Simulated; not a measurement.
# CH₃NS: single points with varied inputs, part 2 of 2

Gaussian basis; the settings change from run to run.

## 7. B2PLYP/x2c-TZVPPall

Set apart from the defaults: atoms shaken by 0.15 Å, a point charge of 1.00 e beside it, the search for lower states set to light.

in.yaml

```yaml
crystal:
  periodic: [false, false, false]
  atoms:
    - {symbol: N, position_ang: [-1.033082, -0.751923, -0.519699]}
    - {symbol: C, position_ang: [-0.257568, -0.156364, -0.010031]}
    - {symbol: S, position_ang: [0.505830, -0.413022, 1.168891]}
    - {symbol: H, position_ang: [-1.224542, -0.341552, -1.564504]}
    - {symbol: H, position_ang: [0.170130, 0.915894, -0.668265]}
    - {symbol: H, position_ang: [1.540008, 0.337656, 1.365849]}
basis:
  gaussian: {orbitals: x2c-TZVPPall, point_charges: [{charge: 1.00, position_ang: [5.795, -0.116, 0.217]}]}
hamiltonian: {xc: {name: B2PLYP}}
scf: {lower_state_search: light}
output: {forces: true}
```

Started as:

```
$ dft run in.yaml --threads 2 --pin off --events-out ev --progress --plain --max-ram 4352MiB
```

Output:

```text
Functional definition: B2PLYP
  name "B2PLYP"
  cite "Grimme, J. Chem. Phys. 124, 034108 (2006) doi:10.1063/1.2148954"
  cite "Becke, Phys. Rev. A 38, 3098 (1988) doi:10.1103/PhysRevA.38.3098"
  cite "Lee, Yang & Parr, Phys. Rev. B 37, 785 (1988) doi:10.1103/PhysRevB.37.785"
  parameter a = 0.53
  parameter c = 0.27
  exchange = (1 - a)*b88_x + a*exact_x
  correlation = (1 - c)*lyp_c + c*(mp2_os + mp2_ss)
868 factors; integrals over basis functions are off by at most 9.8e-4 eV
mean field evaluation 1: about -13421.0394 eV, gradient 5.5e1 eV
mean field evaluation 2: about -13421.0399 eV, gradient 5.5e1 eV
mean field evaluation 4: about -13427.2437 eV, gradient 6.2e0 eV
mean field evaluation 8: about -13427.3365 eV, gradient 6.6e-1 eV
mean field evaluation 16: about -13427.3378 eV, gradient 2.1e-4 eV
mean field -13427.33784440 eV, -493.4455644053 hartree, gradient 5.7e-6 eV, S^2 0.000000; 0 other end points of the search recorded, 0 dependent functions left out
7 core orbitals not correlated: weight in the atoms' cores, before any rotation towards them, 1.000 or more for the frozen orbitals, at most 0.000 for the correlated occupied ones
reference -13427.33797208 eV, -493.4455690975 hartree; 9, 9 occupied and 130, 130 virtual orbitals, 868 factors
second order -18.03758927 eV of doubles, -0.00000000 eV of singles
the calculation of the forces begins
Total energy: -13432.20812119 eV, -493.6245437760 hartree
Relativity: scalar
Atom 0 at    -1.033082    -0.751923    -0.519699 Å, force   -14.120814    -9.054622   -12.207122 eV/Å
Atom 1 at    -0.257568    -0.156364    -0.010031 Å, force     6.722750    16.761098    -8.351262 eV/Å
Atom 2 at     0.505830    -0.413022     1.168891 Å, force     7.542526    -5.775063    16.059021 eV/Å
Atom 3 at    -1.224542    -0.341552    -1.564504 Å, force    -0.255308    -1.754087     3.578628 eV/Å
Atom 4 at     0.170130     0.915894    -0.668265 Å, force    -0.429720    -1.784182     1.735615 eV/Å
Atom 5 at     1.540008     0.337656     1.365849 Å, force     0.512580     1.635066    -0.800076 eV/Å
Dipole moment:     0.167196     0.355878    -0.156594 e Å
```

Wall time 2.9 s (2 threads of Intel Xeon 6975P-C, shared host); peak memory 0.49 GiB.

Largest force 20.746 eV/Å, dipole 2.03 D.

## 8. CAM-B3LYP/def2-SVP

This run has atoms shaken by 0.08 Å, density fitting with def2-universal-jkfit.

in.yaml

```yaml
crystal:
  periodic: [false, false, false]
  atoms:
    - {symbol: N, position_ang: [-1.095746, -0.831536, -0.566924]}
    - {symbol: C, position_ang: [-0.195905, 0.005073, -0.052701]}
    - {symbol: S, position_ang: [0.582839, -0.466118, 1.435707]}
    - {symbol: H, position_ang: [-1.303266, -0.255047, -1.522450]}
    - {symbol: H, position_ang: [0.282715, 0.957864, -0.373249]}
    - {symbol: H, position_ang: [1.513789, 0.596250, 1.295377]}
basis:
  gaussian: {orbitals: def2-SVP, fitting: {mean_field: def2-universal-jkfit}}
hamiltonian: {xc: {name: CAM-B3LYP}}
```

Launched as before.

Output:

```text
Functional definition: CAM-B3LYP
  name "CAM-B3LYP"
  cite "Yanai, Tew & Handy, Chem. Phys. Lett. 393, 51 (2004) doi:10.1016/j.cplett.2004.06.011"
  cite "Iikura, Tsuneda, Yanai & Hirao, J. Chem. Phys. 115, 3540 (2001) doi:10.1063/1.1383587"
  cite "Becke, Phys. Rev. A 38, 3098 (1988) doi:10.1103/PhysRevA.38.3098"
  cite "Lee, Yang & Parr, Phys. Rev. B 37, 785 (1988) doi:10.1103/PhysRevB.37.785"
  cite "Vosko, Wilk & Nusair, Can. J. Phys. 58, 1200 (1980) doi:10.1139/p80-159"
  parameter alpha = 0.19
  parameter beta = 0.46
  parameter omega = 0.33/bohr
  parameter ac = 0.81
  # Exact exchange under (alpha + beta erf(omega r))/r, Becke's under what is left of 1/r.
  exchange = (1 - alpha - beta)*b88_x + beta*b88_x_sr(omega) + alpha*exact_x + beta*exact_x_lr(omega)
  correlation = (1 - ac)*vwn5_c + ac*lyp_c
334 factors; integrals over basis functions are off by at most 3.8e-1 eV
334 factors; integrals over basis functions are off by at most 5.3e-7 eV
mean field evaluation 1: about -13399.3709 eV, gradient 4.1e1 eV
mean field evaluation 2: about -13394.4693 eV, gradient 6.2e1 eV
mean field evaluation 4: about -13403.3392 eV, gradient 3.2e0 eV
mean field evaluation 8: about -13403.3645 eV, gradient 7.4e-2 eV
mean field -13403.36455015 eV, -492.5645620911 hartree, gradient 2.1e-5 eV, S^2 0.000000; 0 other end points of the search recorded, 0 dependent functions left out
reference -13403.36463708 eV, -492.5645652857 hartree; 16, 16 occupied and 45, 45 virtual orbitals, 334 factors
Total energy: -13403.36463708 eV, -492.5645652857 hartree
```

Wall time 0.3 s (2 threads of Intel Xeon 6975P-C, shared host).

## 9. B3LYP5/6-31G*

This run has the search for lower states set to light.

in.yaml

```yaml
crystal:
  periodic: [false, false, false]
  atoms:
    - {symbol: N, position_ang: [-1.028467, -0.701427, -0.614409]}
    - {symbol: C, position_ang: [-0.090653, -0.008369, -0.138215]}
    - {symbol: S, position_ang: [0.666056, -0.483987, 1.371141]}
    - {symbol: H, position_ang: [-1.367203, -0.306045, -1.488434]}
    - {symbol: H, position_ang: [0.323579, 0.901480, -0.584241]}
    - {symbol: H, position_ang: [1.538689, 0.534247, 1.408058]}
basis:
  gaussian: {orbitals: "6-31G*"}
hamiltonian: {xc: {name: B3LYP5}}
scf: {lower_state_search: light}
output: {forces: true}
```

Same command.

Output:

```text
Functional definition: B3LYP5
  name "B3LYP5"
  cite "Stephens, Devlin, Chabalowski & Frisch, J. Phys. Chem. 98, 11623 (1994) doi:10.1021/j100096a001"
  cite "Becke, Phys. Rev. A 38, 3098 (1988) doi:10.1103/PhysRevA.38.3098"
  cite "Lee, Yang & Parr, Phys. Rev. B 37, 785 (1988) doi:10.1103/PhysRevB.37.785"
  cite "Vosko, Wilk & Nusair, Can. J. Phys. 58, 1200 (1980) doi:10.1139/p80-159"
  parameter a0 = 0.2
  parameter ax = 0.72
  parameter ac = 0.81
  exchange = (1 - a0 - ax)*slater_x + ax*b88_x + a0*exact_x
  correlation = (1 - ac)*vwn5_c + ac*lyp_c
545 factors; integrals over basis functions are off by at most 7.1e-4 eV
mean field evaluation 1: about -13401.6500 eV, gradient 5.0e1 eV
mean field evaluation 2: about -13384.1788 eV, gradient 9.5e1 eV
mean field evaluation 4: about -13406.9038 eV, gradient 9.1e0 eV
mean field evaluation 8: about -13407.0787 eV, gradient 4.4e-1 eV
mean field -13407.07917637 eV, -492.7010720868 hartree, gradient 2.2e-5 eV, S^2 0.000000; 0 other end points of the search recorded, 0 dependent functions left out
the calculation of the forces begins
reference -13407.07935879 eV, -492.7010787907 hartree; 16, 16 occupied and 39, 39 virtual orbitals, 545 factors
Total energy: -13407.07935879 eV, -492.7010787907 hartree
Atom 0 at    -1.028467    -0.701427    -0.614409 Å, force    -0.462869    -0.517433    -0.044400 eV/Å
Atom 1 at    -0.090653    -0.008369    -0.138215 Å, force     0.162684     0.455071    -0.281407 eV/Å
Atom 2 at     0.666056    -0.483987     1.371141 Å, force     0.144288    -0.312263     0.528688 eV/Å
Atom 3 at    -1.367203    -0.306045    -1.488434 Å, force    -0.073337     0.100929    -0.205845 eV/Å
Atom 4 at     0.323579     0.901480    -0.584241 Å, force     0.071965     0.116246    -0.032094 eV/Å
Atom 5 at     1.538689     0.534247     1.408058 Å, force     0.157269     0.157449     0.035058 eV/Å
Dipole moment:     0.266176     0.530472    -0.227753 e Å
```

It took 0.4 s on 2 threads of Intel Xeon 6975P-C, shared host.

Largest force 0.696 eV/Å, dipole 3.05 D.

## 10. wB97/6-31G*

Options: density fitting with cc-pVTZ-jkfit, a point charge of 0.50 e beside it.

in.yaml: that of step 9 with these lines changed.

```diff
@@ -10,5 +10,3 @@
 basis:
-  gaussian: {orbitals: "6-31G*"}
-hamiltonian: {xc: {name: B3LYP5}}
-scf: {lower_state_search: light}
-output: {forces: true}
+  gaussian: {orbitals: "6-31G*", fitting: {mean_field: cc-pVTZ-jkfit}, point_charges: [{charge: 0.50, position_ang: [4.932, 0.733, 0.680]}]}
+hamiltonian: {xc: {name: wB97}}
```

Same command.

Output:

```text
Functional definition: wB97
  name "wB97"
  cite "Chai & Head-Gordon, J. Chem. Phys. 128, 084106 (2008) doi:10.1063/1.2834918"
  cite "Becke, J. Chem. Phys. 107, 8554 (1997) doi:10.1063/1.475007"
  parameter omega = 0.4/bohr
  parameter cx1 = 1.13116
  parameter cx2 = -2.74915
  parameter cx3 = 12.0900
  parameter cx4 = -5.71642
  parameter css1 = -2.55352
  parameter css2 = 11.8926
  parameter css3 = -26.9452
  parameter css4 = 17.0927
  parameter cos1 = 3.99051
  parameter cos2 = -17.0066
  parameter cos3 = 1.07292
  parameter cos4 = 8.88211
  # The coefficients of nought are those of the uniform gas.
  exchange = spin_sum(e_x_unif_sr(omega)*poly(b97_u_x, 1, cx1, cx2, cx3, cx4)) + exact_x_lr(omega)
  correlation = spin_sum(e_c_pw_same_spin*poly(b97_u_same, 1, css1, css2, css3, css4))
      + integral(e_c_pw_opposite_spin*poly(b97_u_opposite, 1, cos1, cos2, cos3, cos4))
369 factors; integrals over basis functions are off by at most 1.4e-1 eV
369 factors; integrals over basis functions are off by at most 8.1e-7 eV
mean field evaluation 1: about -13406.0519 eV, gradient 3.7e1 eV
mean field evaluation 2: about -13405.9020 eV, gradient 4.0e1 eV
mean field evaluation 4: about -13409.0289 eV, gradient 1.4e0 eV
mean field evaluation 8: about -13409.0409 eV, gradient 4.2e-2 eV
mean field -13409.04088276 eV, -492.7731634670 hartree, gradient 1.5e-5 eV, S^2 0.000000; 0 other end points of the search recorded, 0 dependent functions left out
reference -13409.04087678 eV, -492.7731632473 hartree; 16, 16 occupied and 39, 39 virtual orbitals, 369 factors
Total energy: -13409.04087678 eV, -492.7731632473 hartree
```

Run time: 0.65 s. Hardware: 2 threads of Intel Xeon 6975P-C, shared host.

## 11. All runs side by side

| level | charge | multiplicity | geometry | functions | energy (eV) | time |
| --- | --- | --- | --- | --- | --- | --- |
| r2SCANh/def2-SVPD | -1 | 2 | shaken | 91 | -13401.681 | 7 s |
| SVWN5/aug-cc-pVTZ | 0 | 1 | relaxed | 211 | -13352.878 | 0.65 s |
| PBE-QIDH/def2-mTZVP | 0 | 1 | relaxed | 69 | -13400.569 | 2.9 s |
| B97M-V/cc-pVTZ-DK | 0 | 1 | relaxed | 136 | -13439.548 | 1.9 s |
| wB97X/def2-mTZVPP | 0 | 1 | relaxed | 85 | -13410.816 | 1.9 s |
| B2PLYP/x2c-TZVPPall | 0 | 1 | shaken, point charge | 146 | -13432.208 | 2.9 s |
| CAM-B3LYP/def2-SVP | 0 | 1 | shaken | 61 | -13403.365 | 0.3 s |
| B3LYP5/6-31G* | 0 | 1 | relaxed | 55 | -13407.079 | 0.4 s |
| wB97/6-31G* | 0 | 1 | relaxed, point charge | 55 | -13409.041 | 0.65 s |

## 12. What came out

What follows sums up all 2 parts.

| quantity | value |
| --- | --- |
| runs | 9 |
| quickest | CAM-B3LYP/def2-SVP, 0.3 s |
| slowest | r2SCANh/def2-SVPD, 7 s |
| spread of total energies, same state and geometry | 86.7 eV |
| dipole, same state and geometry | 3.05 to 3.32 D |

Run time spans a factor of 23, from CAM-B3LYP/def2-SVP to r2SCANh/def2-SVPD. The jobs differ in tasks and options as well as level. Total energies at one charge and spin differ by 87 eV between levels, so only differences within one level mean anything. Some of these runs are scalar-relativistic and others not, which shifts the totals of all-electron atoms past neon by eV; core potentials, where a basis has them, take the core out of the total altogether. At the PBE0-D4/def2-TZVP geometry and in the same state, runs without warnings or point charges leave forces up to 0.70 eV/Å (B3LYP5/6-31G*).
